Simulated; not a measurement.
# The cluster SnS₂: one molecule under many settings

How do the results and run time of the cluster SnS₂ respond when the settings are drawn wide?

Computed with an electronic-structure code, Gaussian basis. Level: the settings change from run to run.

4 further runs of the same task are left out: 4 set aside as unsound or not needed. Runs told in other sessions of the task aren't counted.

## (1) The molecule

The structure was relaxed beforehand with r2SCAN-D4 in a triple-zeta def2 set. Sn takes a core potential in def2 sets; no spin-orbit term is included.

3 atoms, charge 0, spin multiplicity 1.

Atoms are counted from 1 here; the program's logs count them from 0.

Bond lengths: Sn1–S2 2.405 Å, Sn1–S3 2.405 Å, S2–S3 2.165 Å. Angles: S2–Sn1–S3 53.5°, Sn1–S2–S3 63.2°, Sn1–S3–S2 63.2°.

Geometry (Å):

```xyz
3
charge 0, multiplicity 1
Sn    0.19673   -0.22882    1.39947
S     0.65463    0.89204   -0.67844
S    -0.85136   -0.66322   -0.72101
```

## (2) HSE06/def2-TZVP

This run has density fitting with def2-universal-jkfit.

in.yaml

```yaml
crystal:
  periodic: [false, false, false]
  atoms:
    - {symbol: Sn, position_ang: [0.196731, -0.228819, 1.399466]}
    - {symbol: S, position_ang: [0.654627, 0.892037, -0.678444]}
    - {symbol: S, position_ang: [-0.851359, -0.663217, -0.721012]}
basis:
  gaussian: {orbitals: def2-TZVP, fitting: {mean_field: def2-universal-jkfit}}
hamiltonian: {xc: {name: HSE06}}
```

Launch:

```
> dft run in.yaml --threads 4 --pin off --events-out ev --progress --plain --max-ram 3916MiB
```

Output:

```text
Functional definition: HSE06
  name "HSE06"
  cite "Heyd, Scuseria & Ernzerhof, J. Chem. Phys. 118, 8207 (2003) doi:10.1063/1.1564060"
  cite "Krukau, Vydrov, Izmaylov & Scuseria, J. Chem. Phys. 125, 224106 (2006) doi:10.1063/1.2404663"
  cite "Heyd & Scuseria, J. Chem. Phys. 120, 7274 (2004) doi:10.1063/1.1668634"
  cite "Ernzerhof & Perdew, J. Chem. Phys. 109, 3313 (1998) doi:10.1063/1.476928"
  cite "Perdew, Burke & Ernzerhof, Phys. Rev. Lett. 77, 3865 (1996) doi:10.1103/PhysRevLett.77.3865"
  parent pbe
  parameter a = 0.25
  parameter omega = 0.11/bohr
  # The whole range is PBE's own exchange, as in plane waves. The composition of these papers is wPBEh.
  exchange = pbe_x - a*pbe_x_sr(omega) + a*exact_x_sr(omega)
  correlation = pbe_c
474 factors; integrals over basis functions are off by at most 4.3e-1 eV
474 factors; integrals over basis functions are off by at most 1.8e-7 eV
mean field evaluation 1: about -27494.7924 eV, gradient 2.3e1 eV
mean field evaluation 2: about -27466.5949 eV, gradient 8.2e1 eV
mean field evaluation 4: about -27496.5733 eV, gradient 4.2e0 eV
mean field evaluation 8: about -27496.6154 eV, gradient 7.5e-2 eV
mean field evaluation 16: about -27496.6154 eV, gradient 9.0e-6 eV
mean field -27496.61544917 eV, -1010.4819798817 hartree, gradient 9.0e-6 eV, S^2 0.000000; 0 other end points of the search recorded, 0 dependent functions left out
reference -27496.61548184 eV, -1010.4819810822 hartree; 27, 27 occupied and 97, 97 virtual orbitals, 474 factors
Total energy: -27496.61548184 eV, -1010.4819810822 hartree
```

Run time: 0.9 s. Hardware: 4 threads of Arm Neoverse V2, shared host.

## (3) RPBE/def2-TZVPP

Options: coordinates scaled by 1.12, relativity set to scalar, the search for lower states set to light.

in.yaml

```yaml
crystal:
  periodic: [false, false, false]
  atoms:
    - {symbol: Sn, position_ang: [0.220339, -0.256278, 1.567402]}
    - {symbol: S, position_ang: [0.733183, 0.999081, -0.759858]}
    - {symbol: S, position_ang: [-0.953522, -0.742803, -0.807533]}
basis:
  gaussian: {orbitals: def2-TZVPP}
hamiltonian: {xc: {name: RPBE}, pseudopotentials: {relativity: scalar}}
scf: {lower_state_search: light}
output: {forces: true}
```

The command is unchanged.

Output, shortened:

```text
Functional definition: RPBE
  name "RPBE"
  cite "Hammer, Hansen & Nørskov, Phys. Rev. B 59, 7413 (1999) doi:10.1103/PhysRevB.59.7413"
  cite "Perdew, Burke & Ernzerhof, Phys. Rev. Lett. 77, 3865 (1996) doi:10.1103/PhysRevLett.77.3865"
[...]
956 factors; their error is unknown
[...]
mean field -27556.20612104 eV, -1012.6718966810 hartree, gradient 3.3e-5 eV, S^2 0.000000; 1 other end points of the search recorded, 0 dependent functions left out
[...]
reference -27556.20615481 eV, -1012.6718979218 hartree; 27, 27 occupied and 107, 107 virtual orbitals, 956 factors
Total energy: -27556.20615481 eV, -1012.6718979218 hartree
Relativity: scalar
Atom 0 at     0.220339    -0.256278     1.567402 Å, force    -0.404890     0.470947    -2.880268 eV/Å
Atom 1 at     0.733183     0.999081    -0.759858 Å, force    -1.375980    -1.865539     1.395530 eV/Å
Atom 2 at    -0.953522    -0.742803    -0.807533 Å, force     1.780870     1.394592     1.484738 eV/Å
Dipole moment:     0.137978    -0.160493     0.981549 e Å
```

Run time: 1.4 s. Hardware: 4 threads of Arm Neoverse V2, shared host.

Largest force 2.946 eV/Å, dipole 4.82 D.

## (4) PBE0/def2-TZVP

This run has charge +1, multiplicity 2, atoms shaken by 0.03 Å.

in.yaml

```yaml
crystal:
  periodic: [false, false, false]
  atoms:
    - {symbol: Sn, position_ang: [0.152691, -0.234870, 1.419317]}
    - {symbol: S, position_ang: [0.655950, 0.876275, -0.712874]}
    - {symbol: S, position_ang: [-0.872003, -0.718487, -0.768036]}
basis:
  gaussian: {orbitals: def2-TZVP}
total_charge: 1
magnetization: {spin_polarized: true, initial_magnetization: 1}
hamiltonian: {xc: {name: PBE0}}
```

The command is unchanged.

Output:

```text
Functional definition: PBE0
  name "PBE0"
  cite "Adamo & Barone, J. Chem. Phys. 110, 6158 (1999) doi:10.1063/1.478522"
  cite "Perdew, Burke & Ernzerhof, Phys. Rev. Lett. 77, 3865 (1996) doi:10.1103/PhysRevLett.77.3865"
  parent pbe
  parameter a = 0.25
  parameter kappa = 0.804
  parameter beta = 0.06672455060314922
  exchange = (1 - a)*pbe_x(kappa = kappa, mu = beta*pi^2/3) + a*exact_x
  correlation = pbe_c(beta = beta)
1003 factors; their error is unknown
mean field evaluation 1: about -27485.3221 eV, gradient 2.5e1 eV
mean field evaluation 2: about -27478.3497 eV, gradient 4.3e1 eV
mean field evaluation 4: about -27488.8664 eV, gradient 2.6e0 eV
mean field evaluation 8: about -27488.9029 eV, gradient 2.0e-2 eV
mean field evaluation 16: about -27489.0315 eV, gradient 7.5e-5 eV
mean field -27489.03151758 eV, -1010.2032755363 hartree, gradient 7.5e-5 eV, S^2 0.764977; 0 other end points of the search recorded, 0 dependent functions left out
reference -27489.03154273 eV, -1010.2032764604 hartree; 27, 26 occupied and 97, 98 virtual orbitals, 1003 factors
Total energy: -27489.03154273 eV, -1010.2032764604 hartree
```

Wall time 1.6 s (4 threads of Arm Neoverse V2, shared host).

⟨S²⟩ 0.765.

## (5) The runs in one table

```
          level  charge  multiplicity  geometry  functions  energy (eV)   time
HSE06/def2-TZVP       0             1   relaxed        124   -27496.615  0.9 s
RPBE/def2-TZVPP       0             1    scaled        134   -27556.206  1.4 s
 PBE0/def2-TZVP       1             2    shaken        124   -27489.032  1.6 s
```

## (6) Outcome

| quantity | value |
| --- | --- |
| runs | 3 |
| quickest | HSE06/def2-TZVP, 0.9 s |
| slowest | PBE0/def2-TZVP, 1.6 s |

**Reading.** The runs differ in state or geometry as well as level, so their energies can't be set against each other. The times lie within a factor of two.
